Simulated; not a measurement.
With the unnamed program at the HSE06 level (PAW), LiBr in the rock salt structure (Fm-3m) relaxes to a = 5.474 Å. Li has 6 nearest neighbours from 2.74 Å (octahedral); Br has 6 nearest neighbours from 2.74 Å (octahedral).

It is gapped at this level: 6.22 eV (smallest direct gap 6.23 eV). The valence maximum lies on the K–Γ line, 81 % of the way from K and the conduction minimum at Γ. Gap from HSE06 with spin–orbit coupling: 6.04 eV (at the special points and the edges found without it).

The bulk modulus is 27.0 GPa. Bader charges are Li +0.91, Br -0.91 e.

Measured, for comparison: gap (eV) 7.60 [temperature not stated; as given in arXiv:2211.14644] against 6.22 (6.04 with spin–orbit coupling); a (Å) 5.459 [0 K or low temperature; as given in Klaus Doll, Hermann Stoll, Physical review. B, Condensed matter (1998), arXiv:cond-mat/9801031] against 5.474; B₀ (GPa) 26.3 [0 K or low temperature; 4 K; as given in Klaus Doll, Hermann Stoll, Physical review. B, Condensed matter (1998), arXiv:cond-mat/9801031] against 27.0. The calculation is for a static lattice.

The HSE06 relaxation kept the symmetry of its start. The hybrid was solved on a coarse mesh, the path and, where they were found, the r²SCAN edge points; its band edges are the extreme levels among these. Scalar-relativistic: spin–orbit coupling is off unless named, which matters more the heavier the elements.

Potentials: the later of the program's two PAW sets.
